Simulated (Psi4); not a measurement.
# N2O (nitrous oxide) at M06-2X/cc-pVTZ

Aim: the energy change on altering one bond length of N2O (nitrous oxide) at M06-2X/cc-pVTZ, from 2 runs. 

The calculation is run with Psi4 1.11.

8 further runs of the same task are left out: 6 that didn't finish, 2 set aside as unsound or not needed.

**Measured values to compare with.**

NIST CCCBDB quotes, for the gas: dipole moment 0.17 D.

The runs below are set against these values where they give the same quantity.

## Step 1: The structure to begin with

N2O has 3 atoms, charge 0, and is taken as a singlet. As SMILES, `N#[N+][O-]`. Geometry: relaxed at PBE0-D4/def2-TZVP.

Bond lengths: N1–N2 1.118 Å, N2–O3 1.174 Å. Angles: N1–N2–O3 180.0°.

## Step 2: Energy and forces at M06-2X/cc-pVTZ

n2o.in reads:

```
memory 1600 MB

molecule {
  N     -0.96697286     1.89218277    -0.31728502
  N     -0.01587370     0.03118048    -0.00529123
  O      0.98284656    -1.92336325     0.32257625
  units au
  symmetry c1
}

set puream true
set e_convergence 1e-09
set d_convergence 1e-08
set scf_type pk
set dft_radial_points 99
set dft_spherical_points 590

result, w = gradient("m06-2x/cc-pVTZ", return_wfn=True)
oeprop(w, "QUADRUPOLE", "MULLIKEN_CHARGES", "DIPOLE", title="M06-2X")
print_variables()
```

Launch:

```console
$ psi4 -i n2o.in -o n2o.out -n 1
```

n2o.out:

```text
[...]
  Running in c1 symmetry.
[...]
  Nuclear repulsion =   61.347861697462967
[...]
  Multiplicity = 1
[...]
  Nalpha       = 11
  Nbeta        = 11
[...]
    Number of basis functions: 90
[...]
   @RKS iter   1:  -184.59036119250695   -2.64617e-01   5.19958e-03 ADIIS/DIIS
[...]
   @RKS iter  11:  -184.66383105480284   -3.12639e-13   1.31885e-09 DIIS
[...]
    Orbital Energies [Eh]
    ---------------------
    Doubly Occupied:
       1A    -19.724307     2A    -14.992630     3A    -14.855607
       4A     -1.383941     5A     -1.209075     6A     -0.699005
       7A     -0.661236     8A     -0.661236     9A     -0.566551
      10A     -0.413465    11A     -0.413465
[...]
  @RKS Final Energy:  -184.66383105480284
   => Energetics <=
    Nuclear Repulsion Energy =             61.3478616974629674
    One-Electron Energy =                -371.9677934434679401
    Two-Electron Energy =                 136.6798465933914599
    DFT Exchange-Correlation Energy =     -10.7237459021893340
    Empirical Dispersion Energy =           0.0000000000000000
    VV10 Nonlocal Energy =                  0.0000000000000000
    Total Energy =                       -184.6638310548028414
[...]
  -Total Gradient:
     Atom            X                  Y                   Z
    ------   -----------------  -----------------  -----------------
       1       -0.000006296170    -0.000007720629     0.015828820571
       2        0.000011833969     0.000014511313    -0.022480443624
       3       -0.000005466043    -0.000006702693     0.006646502565
[...]
 Multipole Moments:
 ------------------------------------------------------------------------------------
     Multipole            Electronic (a.u.)      Nuclear  (a.u.)        Total (a.u.)
 ------------------------------------------------------------------------------------
 L = 1.  Multiply by 2.5417464519 to convert [e a0] to [Debye]
 Dipole X            :          0.0000281           -0.0000005            0.0000277
 Dipole Y            :          0.0000345           -0.0000006            0.0000339
 Dipole Z            :          0.0885776           -0.0089621            0.0796155
 Magnitude           :                                                    0.0796155
 L = 2.  Multiply by 1.3450342976 to convert [e a0^2] to [Debye ang]
 Quadrupole XX       :        -11.2959119            0.0000001          -11.2959118
 Quadrupole XY       :         -0.0000002            0.0000002           -0.0000000
[...]
  Mulliken Charges: (a.u.)
   Center  Symbol    Alpha    Beta     Spin     Total
       1     N     3.57909  3.57909  0.00000 -0.15819
       2     N     3.31116  3.31116  0.00000  0.37769
       3     O     4.10975  4.10975  0.00000 -0.21950
   Total alpha = 11.00000, Total beta = 11.00000, Total charge =  0.00000
  Variable Map:
  ----------------------------------------------------------------------------
  "CURRENT ENERGY"              =>    -184.663831054803
  "CURRENT REFERENCE ENERGY"    =>    -184.663831054803
  "DD SOLVATION ENERGY"         =>       0.000000000000
[...]
```

Run time: 23 s. Hardware: 1 thread of AMD EPYC 7R43 (Zen 3), shared host; peak memory 0.83 GiB.

## Step 3: The distorted shape, same level

job.in reads:

```
memory 1600 MB

molecule molecule1 {
  N     -1.145919     2.242498    -0.376106
  N     -0.642619     1.257698    -0.211006
  O      0.520100    -1.017800     0.170700
  symmetry c1
  no_reorient
  no_com
}

set globals {
  basis cc-pVTZ
  puream true
  e_convergence 1e-09
  d_convergence 1e-08
  scf_type pk
  dft_radial_points 99
  dft_spherical_points 590
}

result, w = gradient('m06-2x', return_wfn=True)
oeprop(w, 'WIBERG_LOWDIN_INDICES', 'QUADRUPOLE', 'MULLIKEN_CHARGES')
```

Launch:

```console
$ psi4 -n 1 job.in job.out
```

job.out, cut to the lines that bear on the results:

```text
[...]
  Running in c1 symmetry.
[...]
  Nuclear repulsion =   42.663102517428712
[...]
  Multiplicity = 1
[...]
  Nalpha       = 11
  Nbeta        = 11
[...]
    Number of basis functions: 90
[...]
   @RKS iter   1:  -184.47717335053625   -1.13752e+00   2.46515e-03 DIIS/ADIIS
[...]
   @RKS iter  10:  -184.50565906286616   -4.57590e-12   5.70245e-09 DIIS
[...]
  @RKS Final Energy:  -184.50565906286616
   => Energetics <=
    Nuclear Repulsion Energy =             42.6631025174287117
    One-Electron Energy =                -335.5824125684671344
    Two-Electron Energy =                 119.0065892129394882
    DFT Exchange-Correlation Energy =     -10.5929382247671722
    Empirical Dispersion Energy =           0.0000000000000000
    VV10 Nonlocal Energy =                  0.0000000000000000
    Total Energy =                       -184.5056590628661297
[...]
  -Total Gradient:
     Atom            X                  Y                   Z
    ------   -----------------  -----------------  -----------------
       1       -0.041620710480     0.081438325633    -0.013652818630
       2        0.037539754439    -0.073451481004     0.012312943467
       3        0.004083192732    -0.007991218719     0.001340607199
[...]
 Multipole Moments:
 ------------------------------------------------------------------------------------
     Multipole            Electronic (a.u.)      Nuclear  (a.u.)        Total (a.u.)
 ------------------------------------------------------------------------------------
 L = 1.  Multiply by 2.5417464519 to convert [e a0] to [Debye]
 Dipole X            :         15.7091378          -15.7961564           -0.0870187
 Dipole Y            :        -30.7436839           30.9139768            0.1702929
 Dipole Z            :          5.1571939           -5.1857562           -0.0285623
 Magnitude           :                                                    0.1933591
 L = 2.  Multiply by 1.3450342976 to convert [e a0^2] to [Debye ang]
 Quadrupole XX       :        -62.6159547           50.8757422          -11.7402125
 Quadrupole XY       :         99.1302855          -99.5629091           -0.4326236
[...]
  Mulliken Charges: (a.u.)
   Center  Symbol    Alpha    Beta     Spin     Total
[...]
```

It took 19 s on 1 thread of AMD EPYC 7R43 (Zen 3), shared host; peak memory 0.77 GiB.

## Step 4: Results

Level: M06-2X/cc-pVTZ.

```
                                                         quantity          value
                                        first shape: total energy  -184.66383 Eh
                                       first shape: dipole moment         0.20 D
                                         first shape: HOMO energy      -11.25 eV
                                         first shape: LUMO energy        1.10 eV
                                       first shape: HOMO–LUMO gap       12.35 eV
                            first shape: largest force on an atom     1.156 eV/Å
                                    distorted shape: total energy  -184.50566 Eh
                                   distorted shape: dipole moment         0.49 D
                                     distorted shape: HOMO energy      -12.13 eV
                                     distorted shape: LUMO energy       -4.83 eV
                                   distorted shape: HOMO–LUMO gap        7.30 eV
                        distorted shape: largest force on an atom     4.755 eV/Å
energy change with the N2–O3 bond stretched from 1.174 to 2.584 Å       4.304 eV
```

What this shows: With the N2–O3 bond stretched from 1.174 to 2.584 Å the energy rises by 4.30 eV (415 kJ/mol). The first shape isn't relaxed at this level, so the change isn't measured from a minimum. A restricted reference can't describe the breaking bond well at this length. The largest force (first shape) is 1.16 eV/Å: the shape isn't a stationary point for this species at this level. Mulliken charges (first shape) run from -0.22 on O3 to +0.38 on N2. Experiment gives 0.17 D for the dipole moment (NIST CCCBDB), so the computed value is 0.03 D (19 %) too high.
